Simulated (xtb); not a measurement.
# C3H5N (propanenitrile) at PTB

Aim: the response to a field of C3H5N (propanenitrile). 

Program for the calculation: xtb 6.7.1 later snapshot.

### 1 Starting point

C3H5N has 9 atoms, charge 0, and is taken as a singlet. SMILES: `CCC#N`. Geometry: relaxed at PBE0-D4/def2-TZVP.

Bond lengths: C1–C2 1.526 Å, C2–C3 1.455 Å, C3–N4 1.150 Å, C1–H5 1.091 Å, C1–H6 1.091 Å, C1–H7 1.091 Å, C2–H8 1.094 Å, C2–H9 1.094 Å. Some angles: C1–C2–C3 112.4°, C2–C3–N4 179.0°, C1–C2–H8 110.8°, C1–C2–H9 110.8°, C3–C2–H8 108.0°, C3–C2–H9 108.0°, C2–C1–H5 110.9°, C2–C1–H6 109.9°, C2–C1–H7 110.9°, H8–C2–H9 106.7°.

### 2 The response to a field at PTB

The input, xtb.inp:

```
$chrg 0
$spin 0
$end
```

The input, start.xyz:

```xyz
9

C     -0.406530     0.827960    -0.438170
C     -0.117130    -0.318420     0.526230
C      0.980750    -1.159530     0.075140
N      1.850440    -1.812720    -0.296990
H     -0.677880     0.448780    -1.424000
H     -1.233850     1.430130    -0.060230
H      0.466080     1.472300    -0.550620
H     -0.999220    -0.953050     0.650040
H      0.137320     0.064530     1.518590
```

Started as:

```console
$ xtb start.xyz -I xtb.inp --ptb --alpha -P 1 | tee start.out
```

Q: Predict the results. Wanted: dipole moment; HOMO energy; LUMO energy; HOMO–LUMO gap; mean static polarisability.

**Answer.** As computed:

Level: PTB.

| quantity | value |
| --- | --- |
| dipole moment | 3.93 D |
| HOMO energy | -11.10 eV |
| LUMO energy | 3.06 eV |
| HOMO–LUMO gap | 14.17 eV |
| mean static polarisability | 35.0 bohr³ |

What this shows: The measured dipole moment is 4.02 D (NIST CCCBDB); the computed value is 0.09 D (2.4 %) too low. The measured mean polarisability is 42.1 bohr³ (NIST CCCBDB); the computed value is 7.1 bohr³ (17 %) too low.

**Sources of the measured values.**

NIST CCCBDB quotes, for the gas: dipole moment 4.02 D; mean polarisability 42.11 bohr³.

Time and hardware: the xtb run behind this (9 atoms in its input) took 0.06 s (wall time) on one thread of Arm Neoverse N1. The host was shared, so the time is rough.
